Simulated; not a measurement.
# AlCCl (quintet): one geometry, many settings, part 2 of 2

Gaussian basis; the settings change from run to run.

### Step 8. CCSD(T) on ROHF/cc-pVDZ

File in.yaml:

```yaml
crystal:
  periodic: [false, false, false]
  atoms:
    - {symbol: Al, position_ang: [0.000000, 0.000000, 1.845217]}
    - {symbol: C, position_ang: [0.000000, 0.000000, -0.099904]}
    - {symbol: Cl, position_ang: [0.000000, 0.000000, -1.745313]}
basis:
  gaussian: {orbitals: cc-pVDZ}
magnetization: {spin_polarized: false, initial_magnetization: 4}
correlation: {method: ccsd_t, electrons: outside_noble_gas}
accuracy: high
```

Command:

```bash
> dft run in.yaml --threads 1 --pin off --events-out ev --progress --plain --max-ram 2393MiB
```

Standard output:

```text
Functional definition: HF
  name "HF"
  cite "Fock, Z. Phys. 61, 126 (1930) doi:10.1007/BF01340294"
  parent pbe
  exchange = exact_x
  correlation = 0
1011 factors; integrals over basis functions are off by at most 3.3e-9 eV
mean field evaluation 1: about -20110.7040 eV, gradient 1.0e1 eV
mean field evaluation 2: about -20110.7102 eV, gradient 1.0e1 eV
mean field evaluation 4: about -20112.2644 eV, gradient 1.7e0 eV
mean field evaluation 8: about -20112.3023 eV, gradient 6.1e-4 eV
mean field evaluation 16: about -20112.2554 eV, gradient 1.7e0 eV
mean field evaluation 32: about -20112.3023 eV, gradient 1.5e-8 eV
mean field evaluation 64: about -20108.1281 eV, gradient 2.0e-1 eV
mean field evaluation 96: about -20112.3037 eV, gradient 7.1e-2 eV
mean field -20112.30230806 eV, -739.1134772131 hartree, gradient 1.5e-8 eV, S^2 6.000000; 3 other end points of the search recorded, 0 dependent functions left out
mean field evaluation 128: about -20112.5832 eV, gradient 1.2e-3 eV
determinant -20112.30230806 eV, -739.1134772131 hartree, with singles and doubles -20119.92135225 eV, -739.3934719225 hartree
determinant -20109.56002424 eV, -739.0127001414 hartree, with singles and doubles -20117.57881972 eV, -739.3073854399 hartree
11 core orbitals not correlated: weight in the atoms' cores, before any rotation towards them, 1.000 or more for the frozen orbitals, at most 0.000 for the correlated occupied ones
reference -20112.30230806 eV, -739.1134772131 hartree; 9, 5 occupied and 30, 34 virtual orbitals, 1011 factors
second order -6.68912524 eV of doubles, -0.15291584 eV of singles
cycle   1  -7.61896685 eV  change    7.7e-5 eV  update   8.8e-4
cycle   2  -7.61912632 eV  change   -1.6e-4 eV  update   5.7e-4
cycle   3  -7.61897922 eV  change    1.5e-4 eV  update   3.0e-4
cycle   4  -7.61900713 eV  change   -2.8e-5 eV  update   1.1e-4
cycle   5  -7.61913900 eV  change   -1.3e-4 eV  update   3.9e-5
cycle   6  -7.61918508 eV  change   -4.6e-5 eV  update   1.4e-5
cycle   7  -7.61918427 eV  change    8.1e-7 eV  update   6.2e-6
cycle   8  -7.61917636 eV  change    7.9e-6 eV  update   2.6e-6
cycle   9  -7.61917533 eV  change    1.0e-6 eV  update   8.0e-7
cycle  10  -7.61917531 eV  change    2.2e-8 eV  update   3.8e-7
cycle  11  -7.61917550 eV  change   -1.9e-7 eV  update   1.5e-7
cycle  12  -7.61917538 eV  change    1.2e-7 eV  update   5.0e-8
cycle  13  -7.61917535 eV  change    2.8e-8 eV  update   2.7e-8
cycle  14  -7.61917536 eV  change   -8.7e-9 eV  update   6.8e-8
cycle  15  -7.61917533 eV  change    2.6e-8 eV  update   2.0e-8
cycle  16  -7.61917534 eV  change   -1.5e-9 eV  update   6.3e-9
cycle  17  -7.61917533 eV  change    1.1e-9 eV  update   2.9e-9
cycle  18  -7.61917533 eV  change  -1.4e-10 eV  update   1.1e-9
perturbative correction -0.23312042 eV, -0.0085670173 hartree
Total energy: -20120.15460381 eV, -739.4020437595 hartree
```

Run time: 5.5 s. Hardware: 1 thread of Arm Neoverse V1, shared host.

From the report: correlation -7.8523 eV; T1 0.029; largest double amplitude 0.03.

### Step 9. MP2 on UHF/6-31G

File in.yaml:

```yaml
crystal:
  periodic: [false, false, false]
  atoms:
    - {symbol: Al, position_ang: [0.000000, 0.000000, 1.845217]}
    - {symbol: C, position_ang: [0.000000, 0.000000, -0.099904]}
    - {symbol: Cl, position_ang: [0.000000, 0.000000, -1.745313]}
basis:
  gaussian: {orbitals: 6-31G}
magnetization: {spin_polarized: true, initial_magnetization: 4}
hamiltonian: {pseudopotentials: {relativity: none}}
correlation: {method: mp2, electrons: outside_noble_gas}
scf: {lower_state_search: light}
```

Same command.

Standard output:

```text
Functional definition: HF
  name "HF"
  cite "Fock, Z. Phys. 61, 126 (1930) doi:10.1007/BF01340294"
  parent pbe
  exchange = exact_x
  correlation = 0
410 factors; integrals over basis functions are off by at most 1.0e-4 eV
mean field evaluation 1: about -20107.9203 eV, gradient 1.0e1 eV
mean field evaluation 2: about -20107.9296 eV, gradient 1.0e1 eV
mean field evaluation 4: about -20109.8217 eV, gradient 2.7e0 eV
mean field evaluation 8: about -20110.0017 eV, gradient 1.6e-1 eV
mean field evaluation 16: about -20110.0206 eV, gradient 3.8e-1 eV
mean field -20110.00227466 eV, -739.0289525447 hartree, gradient 1.5e-6 eV, S^2 6.031615; 2 other end points of the search recorded, 0 dependent functions left out
11 core orbitals not correlated: weight in the atoms' cores, before any rotation towards them, 1.000 or more for the frozen orbitals, at most 0.000 for the correlated occupied ones
reference -20110.00227466 eV, -739.0289525447 hartree; 9, 5 occupied and 15, 19 virtual orbitals, 410 factors
second order -2.70002924 eV of doubles, -0.00000000 eV of singles
Total energy: -20112.70230390 eV, -739.1281767890 hartree
```

It took 0.45 s on 1 thread of Arm Neoverse V1, shared host.

From the report: ⟨S²⟩ of the determinant 6.032 (pure quintet: 6.00).

### Step 10. CASSCF(4,7)/def2-SVP

File in.yaml:

```yaml
crystal:
  periodic: [false, false, false]
  atoms:
    - {symbol: Al, position_ang: [0.000000, 0.000000, 1.845217]}
    - {symbol: C, position_ang: [0.000000, 0.000000, -0.099904]}
    - {symbol: Cl, position_ang: [0.000000, 0.000000, -1.745313]}
basis:
  gaussian: {orbitals: def2-SVP, point_charges: [{charge: -0.50, position_ang: [3.590, -0.191, 0.361]}]}
magnetization: {spin_polarized: false, initial_magnetization: 4}
correlation: {active_space: {window: {electrons: 4, orbitals: 7}, states: [{multiplicity: 5, weights: [0.5, 0.5]}]}}
output: {forces: true}
```

Same command.

Standard output:

```text
Functional definition: HF
  name "HF"
  cite "Fock, Z. Phys. 61, 126 (1930) doi:10.1007/BF01340294"
  parent pbe
  exchange = exact_x
  correlation = 0
797 factors; integrals over basis functions are off by at most 1.5e-7 eV
mean field evaluation 1: about -20103.7529 eV, gradient 1.1e1 eV
mean field evaluation 2: about -20103.7605 eV, gradient 1.1e1 eV
mean field evaluation 4: about -20105.1983 eV, gradient 1.6e0 eV
mean field evaluation 8: about -20105.2314 eV, gradient 6.0e-4 eV
mean field evaluation 16: about -20105.2148 eV, gradient 5.2e-1 eV
mean field evaluation 32: about -20105.0783 eV, gradient 3.1e-1 eV
mean field -20105.23138073 eV, -738.8536254264 hartree, gradient 3.1e-6 eV, S^2 6.000000; 6 other end points of the search recorded, 0 dependent functions left out
reference -20105.23138073 eV, -738.8536254264 hartree; 20, 16 occupied and 30, 34 virtual orbitals, 797 factors
state -20105.33244928 eV, -738.8573396272 hartree
state -20105.16687600 eV, -738.8512549214 hartree
the calculation of the forces begins
Total energy: -20105.24966264 eV, -738.8542972743 hartree
Atom 0 at     0.000000     0.000000     1.845217 Å, force     0.122863    -0.006537    -0.546300 eV/Å
Atom 1 at     0.000000     0.000000    -0.099904 Å, force    -0.104091     0.005538     1.358344 eV/Å
Atom 2 at     0.000000     0.000000    -1.745313 Å, force     0.024164    -0.001286    -0.862026 eV/Å
Dipole moment:     0.164645    -0.008760     0.327403 e Å
```

Wall time 5.5 s (1 thread of Arm Neoverse V1, shared host).

From the report: 35 determinants; active occupations (of the averaged states) 1.00, 1.00, 1.00, 0.50, 0.50, 0.00, 0.00.

### Step 11. The runs in one table

Where basis and cores are those of an earlier UCCSDT(Q)/cc-pVDZ run (-20120.2035 eV), and the state is the same kind, the miss against it is given. † marks a result that the program doubts.

| level | correlated | functions | energy (eV) | from UCCSDT(Q) (meV) | time |
| --- | --- | --- | --- | --- | --- |
| MRCISD+Q(6,6)/STO-3G † | outside noble gas | 23 | -19885.4635 |  | 2.4 s |
| CCSD(T)/cc-pVDZ (on PBE0 orbitals, relativity set) | outside noble gas | 50 | -20165.0329 |  | 4.6 s |
| MP2 on UHF/cc-pVDZ | outside noble gas | 50 | -20119.0942 | 1109.3 | 1.4 s |
| CCSD/6-31++G** (on PBE orbitals) | outside noble gas | 65 | -20118.5620 |  | 12 s |
| CCSD(T) on ROHF/cc-pVDZ | outside noble gas | 50 | -20120.1546 | 48.9 | 16 s |
| BCCD/6-31G* (on PBE0 orbitals) | outside noble gas | 53 | -20118.4985 |  | 4.5 s |
| CCSD(T) on ROHF/cc-pVDZ | outside noble gas | 50 | -20120.1546 | 48.9 | 5.5 s |
| MP2 on UHF/6-31G | outside noble gas | 35 | -20112.7023 |  | 0.45 s |
| CASSCF(4,7)/def2-SVP (mean of several states, beside a point charge) |  | 50 | -20105.2497 |  | 5.5 s |

### Step 12. Outcome

What follows sums up all 2 parts.

| quantity | value |
| --- | --- |
| runs | 9 |
| quickest | MP2 on UHF/6-31G, 0.45 s |
| slowest | CCSD(T) on ROHF/cc-pVDZ, 16 s |

In words: Total energies in different bases, with other cores or another treatment of relativity can't be set against each other. CCSD(T) on ROHF/cc-pVDZ took 34 times as long as MP2 on UHF/6-31G; the jobs differ in more than the method. Among the correlated runs with a miss given, it spans +49 to +1109 meV.
